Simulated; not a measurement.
# Ladder of methods for the dielectric constant ε0 (ions relaxed) of rock-salt RbCl

Reference value: 4.91 (measured, temperature not stated, not corrected to a static lattice, polycrystalline average of the tensor's eigenvalues; as tabulated in Petousis et al. (2017), doi:10.1038/sdata.2016.134).

Problem. Which of these levels comes closest to the reference?
A) PBE
B) LDA
C) PBEsol

Solution. B, LDA

| level (code) | value | cell (Å³/atom) | difference (%) |
|---|---|---|---|
| LDA | 4.86 | 32.43 | -1.0 |
| PBE | 5.72 | 37.57 | +16.5 |
| PBEsol | 5.38 | 35.00 | +9.6 |

Closest of these to the reference: LDA (-1.0 %). Farthest off: PBE (+16.5 %). Within 20 %: LDA, PBE, PBEsol.

The reference has no zero-point or thermal correction, while the calculations are for a static lattice, so the differences are not the levels' errors alone.  Each level is taken at its own relaxed cell. The program's density-functional and Hartree–Fock values are scalar-relativistic unless marked +SOC, with PAW data made under PBE.

Differences are worked out from the printed values.
